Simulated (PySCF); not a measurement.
Intended: C₂H₆S, charge -1, doublet, at the geometry of the source list (a state made from the parent by changing its charge; the spin is typed, not shown lowest) (in this run its highest filled SCF level lies above zero, so its values depend strongly on the basis, on diffuse functions most of all), M062X/6-31G, TDA (PySCF).

PySCF was given this input:
```python
from pyscf import gto, scf, dft, tdscf

mol = gto.Mole()
mol.atom = '''
    C    -0.797100    0.526900    0.049400
    C     0.101300   -0.677700   -0.152000
    S     1.711400   -0.490500    0.694300
    H    -1.758300    0.354000   -0.430300
    H    -0.348300    1.418700   -0.383600
    H    -0.962800    0.703500    1.109800
    H    -0.336500   -1.573500    0.288600
    H     0.298300   -0.861800   -1.208100
    H     2.092100    0.600400    0.031900
'''
mol.basis = '6-31g'
mol.charge = -1
mol.spin = 1
mol.verbose = 4
mol.build()

mf = dft.UKS(mol)
mf.xc = 'm062x'
mf.kernel()
td = mf.TDDFT_TDA()
td.nstates = 5
td.kernel()
td.analyze()
```

What the program printed (banner, timings and long lists left out):

```
SCF conv_tol = 1e-09
SCF conv_tol_grad = None
SCF max_cycles = 50
direct_scf = True
direct_scf_tol = 1e-13
number electrons alpha = 18  beta = 17
XC library pyscf.dft.libxc version 7.1.2
    S. Lehtola, C. Steigemann, M. J. T. Oliveira, and M. A. L. Marques,  SoftwareX 7, 1–5 (2018)
XC functionals = m062x
    Y. Zhao and D. G. Truhlar,  Theor. Chem. Acc. 120, 215 (2008)
    Y. Zhao and D. G. Truhlar,  Theor. Chem. Acc. 120, 215 (2008)
radial grids:
    Treutler-Ahlrichs [JCP 102, 346 (1995); DOI:10.1063/1.469408] (M4) radial grids

becke partition: Becke, JCP 88, 2547 (1988); DOI:10.1063/1.454033
pruning grids: <function nwchem_prune>
grids dens level: 3
symmetrized grids: False
atomic radii adjust function: <function treutler_atomic_radii_adjust>
small_rho_cutoff = 0
Set gradient conv threshold to 3.16228e-05
tot grids = 105968
init E= -478.087953926665

cycle= 1 E= -477.690059149399  delta_E= 0.398  |g|= 0.273  |ddm|= 4.36
cycle= 2 E= -477.712432486627  delta_E= -0.0224  |g|= 0.241  |ddm|= 2.35
cycle= 3 E= -477.747870833481  delta_E= -0.0354  |g|= 0.0203  |ddm|= 0.772
cycle= 4 E= -477.748406501085  delta_E= -0.000536  |g|= 0.0161  |ddm|= 0.277
cycle= 5 E= -477.748716089632  delta_E= -0.00031  |g|= 0.00525  |ddm|= 0.161
cycle= 6 E= -477.748934096443  delta_E= -0.000218  |g|= 0.00331  |ddm|= 0.266
cycle= 7 E= -477.74903543365  delta_E= -0.000101  |g|= 0.00114  |ddm|= 0.255
cycle= 8 E= -477.749048114079  delta_E= -1.27e-05  |g|= 0.000578  |ddm|= 0.105
cycle= 9 E= -477.749049015459  delta_E= -9.01e-07  |g|= 0.000236  |ddm|= 0.0192
cycle= 10 E= -477.749049263164  delta_E= -2.48e-07  |g|= 7.44e-05  |ddm|= 0.0128
cycle= 11 E= -477.749049300916  delta_E= -3.78e-08  |g|= 2.53e-05  |ddm|= 0.00469
cycle= 12 E= -477.749049305056  delta_E= -4.14e-09  |g|= 8.15e-06  |ddm|= 0.00182
cycle= 13 E= -477.749049305294  delta_E= -2.37e-10  |g|= 3.7e-06  |ddm|= 0.000483
Extra cycle  E= -477.74904930532  delta_E= -2.65e-11  |g|= 2.76e-06  |ddm|= 8.06e-05
converged SCF energy = -477.74904930532  <S^2> = 0.7516987  2S+1 = 2.001698
Traceback (most recent call last):
  File "input.py", line 24, in <module>
  File "site-packages/pyscf/scf/hf.py", line 1813, in __getattr__
AttributeError: 'UKS' object has no attribute 'TDDFT_TDA'
```

Q: Find the mistake and give the fix.

A: The class name is misspelt. The run stops with an error: `AttributeError: 'UKS' object has no attribute 'TDDFT_TDA'`. Mend: TDA.
```diff
 mf.kernel()
-td = mf.TDDFT_TDA()
+td = mf.TDA()
 td.nstates = 5
```
The mended run converges to -477.74905 Eh.
